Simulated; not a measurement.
**SiNH₂ (doublet): correlated methods under varied settings at a displaced geometry (v1)**

What do other methods and options give for SiNH₂ (doublet) at this geometry, and how long do they take?

The runs use an electronic-structure code, Gaussian basis; the settings change from run to run.

25 further runs of the same task are left out: 10 for a known fault of the program, 6 that didn't finish, 9 set aside as unsound or not needed.

### Step 1. The system

The geometry is a PBE0/def2-TZVP stationary point (not a proven minimum) with its atoms shifted at random (size 0.040 Å).

4 atoms, charge 0, spin multiplicity 2.

Atoms are counted from 1 here; the program's logs count them from 0.

Bond lengths: Si1–N2 1.602 Å, Si1–H3 1.526 Å, N2–H4 1.022 Å. Angles: N2–Si1–H3 108.1°, Si1–N2–H4 134.9°.

### Step 2. CCSD on ROHF/6-31++G**

Input file in.yaml:

```yaml
crystal:
  periodic: [false, false, false]
  atoms:
    - {symbol: Si, position_ang: [0.000459, -0.117484, 0.538594]}
    - {symbol: N, position_ang: [-0.000374, 0.176522, -1.036318]}
    - {symbol: H, position_ang: [0.047590, 1.220336, 1.271576]}
    - {symbol: H, position_ang: [-0.055187, -0.399736, -1.878055]}
basis:
  gaussian: {orbitals: "6-31++G**"}
magnetization: {spin_polarized: false, initial_magnetization: 1}
correlation: {method: ccsd, electrons: valence}
output: {forces: true}
```

Run with:

```console
> dft run in.yaml --threads 1 --pin off --events-out ev --progress --plain --max-ram 2393MiB
```

What it wrote, cut to the lines that bear on the results:

```text
Functional definition: HF
  name "HF"
  cite "Fock, Z. Phys. 61, 126 (1930) doi:10.1007/BF01340294"
  parent pbe
[...]
480 factors; integrals over basis functions are off by at most 1.0e-3 eV
[...]
mean field -9372.87352858 eV, -344.4467490133 hartree, gradient 1.7e-6 eV, S^2 0.750000; 7 other end points of the search recorded, 0 dependent functions left out
[...]
determinant -9372.87352858 eV, -344.4467490133 hartree, with singles and doubles -9380.56315597 eV, -344.7293376080 hartree
determinant -9372.84629265 eV, -344.4457481115 hartree, with singles and doubles -9380.55874943 eV, -344.7291756704 hartree
determinant -9372.84264553 eV, -344.4456140822 hartree, with singles and doubles -9380.56457656 eV, -344.7293898134 hartree
determinant -9371.63705787 eV, -344.4013095528 hartree, with singles and doubles -9378.34386369 eV, -344.6477801208 hartree
determinant -9372.87352858 eV, -344.4467490133 hartree, with singles and doubles -9380.55870699 eV, -344.7291741108 hartree
determinant -9372.84629265 eV, -344.4457481115 hartree, with singles and doubles -9380.56610293 eV, -344.7294459066 hartree
determinant -9372.84264553 eV, -344.4456140822 hartree, with singles and doubles -9380.56323358 eV, -344.7293404598 hartree
6 core orbitals not correlated: weight in the atoms' cores, before any rotation towards them, 1.000 or more for the frozen orbitals, at most 0.000 for the correlated occupied ones
reference -9372.87352858 eV, -344.4467490133 hartree; 6, 5 occupied and 42, 43 virtual orbitals, 480 factors
second order -7.20685961 eV of doubles, -0.08443745 eV of singles
cycle   1  -7.68517662 eV  change    1.8e-6 eV  update   2.8e-6
[...]
cycle   4  -7.68517714 eV  change    2.5e-7 eV  update   4.0e-7
[...]
Total energy: -9380.55870572 eV, -344.7291740641 hartree
Atom 0 at     0.000459    -0.117484     0.538594 Å, force     0.008778     0.350911     0.652495 eV/Å
Atom 1 at    -0.000374     0.176522    -1.036318 Å, force    -0.082257    -0.323740    -1.005681 eV/Å
Atom 2 at     0.047590     1.220336     1.271576 Å, force     0.006360    -0.354183    -0.089291 eV/Å
Atom 3 at    -0.055187    -0.399736    -1.878055 Å, force     0.067118     0.327012     0.442477 eV/Å
Dipole moment:    -0.017771    -0.255768     0.174356 e Å
```

Run time: 9 s. Hardware: 1 thread of Arm Neoverse V1, shared host.

From the report: correlation -7.6852 eV; T1 0.036; largest double amplitude 0.05.

### Step 3. CCSDT(Q)/B on UHF/6-31G

Edit in.yaml of step 2 so:

```diff
@@ -8,5 +8,5 @@
 basis:
-  gaussian: {orbitals: "6-31++G**"}
-magnetization: {spin_polarized: false, initial_magnetization: 1}
-correlation: {method: ccsd, electrons: valence}
-output: {forces: true}
+  gaussian: {orbitals: 6-31G}
+magnetization: {spin_polarized: true, initial_magnetization: 1}
+correlation: {method: ccsdt_q_b, electrons: outside_noble_gas}
+accuracy: high
```

Same command.

What it wrote, cut to the lines that bear on the results:

```text
Functional definition: HF
  name "HF"
  cite "Fock, Z. Phys. 61, 126 (1930) doi:10.1007/BF01340294"
  parent pbe
[...]
602 factors; integrals over basis functions are off by at most 4.4e-9 eV
[...]
mean field -9371.22290949 eV, -344.3860898807 hartree, gradient 2.8e-8 eV, S^2 0.810296; 12 other end points of the search recorded, 0 dependent functions left out
determinant -9371.22290949 eV, -344.3860898807 hartree, with singles and doubles -9376.09950285 eV, -344.5653013811 hartree
determinant -9370.95804441 eV, -344.3763562686 hartree, with singles and doubles -9376.10944431 eV, -344.5656667232 hartree
determinant -9370.95147725 eV, -344.3761149297 hartree, with singles and doubles -9376.11297238 eV, -344.5657963772 hartree
determinant -9369.64832133 eV, -344.3282248333 hartree, with singles and doubles -9373.58332657 eV, -344.4728336086 hartree
[...]
determinant -9371.22290949 eV, -344.3860898807 hartree, with singles and doubles -9376.10840349 eV, -344.5656284736 hartree
determinant -9370.95804441 eV, -344.3763562686 hartree, with singles and doubles -9376.11990930 eV, -344.5660513045 hartree
determinant -9370.95147725 eV, -344.3761149297 hartree, with singles and doubles -9376.11552930 eV, -344.5658903423 hartree
6 core orbitals not correlated: weight in the atoms' cores, before any rotation towards them, 1.000 or more for the frozen orbitals, at most 0.000 for the correlated occupied ones
reference -9371.22290949 eV, -344.3860898807 hartree; 6, 5 occupied and 14, 15 virtual orbitals, 602 factors
second order -4.01158321 eV of doubles, -0.00000000 eV of singles
cycle   1  -4.23900994 eV  change   -2.3e-1 eV  update   1.2e-1
[...]
cycle  30  -5.10292324 eV  change   9.9e-10 eV  update   1.2e-9
perturbative correction -0.03266142 eV, -0.0012002850 hartree
Total energy: -9376.35849415 eV, -344.5748191358 hartree
```

Run time: 7 s. Hardware: 1 thread of Arm Neoverse V1, shared host.

From the report: ⟨S²⟩ of the determinant 0.810 (pure doublet: 0.75); correlation -5.1356 eV; T1 0.078; largest double amplitude 0.14.

### Step 4. MP2 on ROHF/cc-pVDZ

Edit in.yaml of step 3 so:

```diff
@@ -8,5 +8,6 @@
 basis:
-  gaussian: {orbitals: 6-31G}
-magnetization: {spin_polarized: true, initial_magnetization: 1}
-correlation: {method: ccsdt_q_b, electrons: outside_noble_gas}
-accuracy: high
+  gaussian: {orbitals: cc-pVDZ}
+magnetization: {spin_polarized: false, initial_magnetization: 1}
+hamiltonian: {pseudopotentials: {relativity: scalar}}
+correlation: {method: mp2, electrons: valence}
+output: {forces: true}
```

Launched as before.

What it wrote, cut to the lines that bear on the results:

```text
Functional definition: HF
  name "HF"
  cite "Fock, Z. Phys. 61, 126 (1930) doi:10.1007/BF01340294"
  parent pbe
[...]
408 factors; integrals over basis functions are off by at most 1.1e-3 eV
[...]
mean field -9388.62278102 eV, -345.0255233655 hartree, gradient 1.5e-6 eV, S^2 0.750000; 10 other end points of the search recorded, 0 dependent functions left out
[...]
6 core orbitals not correlated: weight in the atoms' cores, before any rotation towards them, 1.000 or more for the frozen orbitals, at most 0.000 for the correlated occupied ones
reference -9388.62278102 eV, -345.0255233655 hartree; 6, 5 occupied and 30, 31 virtual orbitals, 408 factors
second order -6.63471769 eV of doubles, -0.13805260 eV of singles
[...]
Total energy: -9395.39555132 eV, -345.2744180832 hartree
Relativity: scalar
Atom 0 at     0.000459    -0.117484     0.538594 Å, force     0.008244     2.455293    -5.033029 eV/Å
Atom 1 at    -0.000374     0.176522    -1.036318 Å, force    -0.093216    -0.961134     3.802256 eV/Å
Atom 2 at     0.047590     1.220336     1.271576 Å, force     0.018668    -1.022503     0.699694 eV/Å
Atom 3 at    -0.055187    -0.399736    -1.878055 Å, force     0.066304    -0.471657     0.531079 eV/Å
Dipole moment:    -0.013281    -0.511017     0.745755 e Å
```

Wall time 1.6 s (1 thread of Arm Neoverse V1, shared host).

### Step 5. CISD/cc-pVDZ

Edit in.yaml of step 4 so:

```diff
@@ -10,4 +10,3 @@
 magnetization: {spin_polarized: false, initial_magnetization: 1}
-hamiltonian: {pseudopotentials: {relativity: scalar}}
-correlation: {method: mp2, electrons: valence}
-output: {forces: true}
+correlation: {active_space: {ras: {orbitals: [5, 1, 30], electrons: 11, max_holes: 2, max_particles: 2}, fixed_orbitals: true}}
+scf: {lower_state_search: full}
```

The command is unchanged.

What it wrote:

```text
Functional definition: HF
  name "HF"
  cite "Fock, Z. Phys. 61, 126 (1930) doi:10.1007/BF01340294"
  parent pbe
  exchange = exact_x
  correlation = 0
408 factors; integrals over basis functions are off by at most 1.1e-3 eV
mean field evaluation 1: about -9369.5524 eV, gradient 3.6e1 eV
mean field evaluation 2: about -9369.5554 eV, gradient 3.6e1 eV
mean field evaluation 4: about -9373.0249 eV, gradient 4.0e0 eV
mean field evaluation 8: about -9373.0954 eV, gradient 1.5e-1 eV
mean field evaluation 16: about -9373.1001 eV, gradient 6.9e-6 eV
mean field evaluation 32: about -9373.1086 eV, gradient 6.3e-6 eV
mean field evaluation 64: about -9370.8184 eV, gradient 3.2e0 eV
mean field evaluation 96: about -9372.0662 eV, gradient 1.3e0 eV
mean field evaluation 128: about -9371.8635 eV, gradient 1.5e0 eV
mean field -9373.10859294 eV, -344.4553874695 hartree, gradient 2.6e-6 eV, S^2 0.750000; 15 other end points of the search recorded, 0 dependent functions left out
reference -9373.10859294 eV, -344.4553874695 hartree; 12, 11 occupied and 30, 31 virtual orbitals, 408 factors
state -9380.04267108 eV, -344.7102101408 hartree
Total energy: -9380.04267108 eV, -344.7102101408 hartree
```

It took 3.1 s on 1 thread of Arm Neoverse V1, shared host.

From the report: 59,286 determinants.

### Step 6. BCCD on UHF/cc-pVDZ

Input file in.yaml:

```yaml
crystal:
  periodic: [false, false, false]
  atoms:
    - {symbol: Si, position_ang: [0.000459, -0.117484, 0.538594]}
    - {symbol: N, position_ang: [-0.000374, 0.176522, -1.036318]}
    - {symbol: H, position_ang: [0.047590, 1.220336, 1.271576]}
    - {symbol: H, position_ang: [-0.055187, -0.399736, -1.878055]}
basis:
  gaussian: {orbitals: cc-pVDZ, fitting: {mean_field: def2-universal-jkfit}}
magnetization: {spin_polarized: true, initial_magnetization: 1}
correlation: {method: bccd, electrons: all, diis_vectors: 4}
scf: {lower_state_search: full}
output: {forces: true}
```

Same command.

What it wrote, cut to the lines that bear on the results:

```text
Functional definition: HF
  name "HF"
  cite "Fock, Z. Phys. 61, 126 (1930) doi:10.1007/BF01340294"
  parent pbe
[...]
241 factors; integrals over basis functions are off by at most 3.8e-1 eV
[...]
mean field -9373.42944323 eV, -344.4671785000 hartree, gradient 2.9e-6 eV, S^2 0.833829; 19 other end points of the search recorded, 0 dependent functions left out
determinant -9373.42944323 eV, -344.4671785000 hartree, with singles and doubles -9381.10778581 eV, -344.7493523853 hartree
determinant -9371.94402761 eV, -344.4125904828 hartree, with singles and doubles -9378.86329216 eV, -344.6668687651 hartree
determinant -9371.45420543 eV, -344.3945898497 hartree, with singles and doubles -9378.26150208 eV, -344.6447533873 hartree
determinant -9370.78113971 eV, -344.3698551406 hartree, with singles and doubles -9378.08693056 eV, -344.6383380025 hartree
[...]
determinant -9370.14987979 eV, -344.3466567668 hartree, with singles and doubles -9378.31844733 eV, -344.6468460868 hartree
reference -9373.42944323 eV, -344.4671785000 hartree; 12, 11 occupied and 30, 31 virtual orbitals, 241 factors
second order -6.77416716 eV of doubles, -0.00000000 eV of singles
cycle   1  -7.62179936 eV  change    5.7e-2 eV  update   3.1e-2
[...]
cycle  24  -7.64573966 eV  change    4.4e-8 eV  update   9.9e-8
WARN: the results are in doubt because among natural orbitals full CI differs from the method by -0.105 eV
[...]
Total energy: -9381.07518289 eV, -344.7481542502 hartree
Atom 0 at     0.000459    -0.117484     0.538594 Å, force    -0.003121    -0.039895     1.001725 eV/Å
Atom 1 at    -0.000374     0.176522    -1.036318 Å, force    -0.056737     0.074408    -1.209098 eV/Å
Atom 2 at     0.047590     1.220336     1.271576 Å, force     0.014970    -0.108796     0.023189 eV/Å
Atom 3 at    -0.055187    -0.399736    -1.878055 Å, force     0.044888     0.074282     0.184184 eV/Å
Dipole moment:    -0.015358    -0.194620     0.054654 e Å
In doubt: among natural orbitals full CI differs from the method by -0.105 eV
```

Wall time 17 s (1 thread of Arm Neoverse V1, shared host).

From the report: ⟨S²⟩ of the determinant 0.834 (pure doublet: 0.75); correlation -7.6457 eV; largest double amplitude 0.09. The program marks this result as in doubt; its last lines say why.

### Step 7. The runs in one table

 † marks a result that the program doubts.

```csv
level,correlated,functions,energy (eV),time
CCSD on ROHF/6-31++G**,valence,54,-9380.5587,9 s
CCSDT(Q)/B on UHF/6-31G,outside noble gas,26,-9376.3585,7 s
MP2 on ROHF/cc-pVDZ (relativity set),valence,42,-9395.3956,1.6 s
CISD/cc-pVDZ,valence,42,-9380.0427,3.1 s
BCCD on UHF/cc-pVDZ †,all,42,-9381.0752,17 s
```

### Step 8. What came out

| quantity | value |
| --- | --- |
| runs | 5 |
| quickest | MP2 on ROHF/cc-pVDZ (relativity set), 1.6 s |
| slowest | BCCD on UHF/cc-pVDZ †, 17 s |

In words: Total energies in different bases, with other cores or another treatment of relativity can't be set against each other. BCCD on UHF/cc-pVDZ † took 10 times as long as MP2 on ROHF/cc-pVDZ (relativity set); the jobs differ in more than the method.
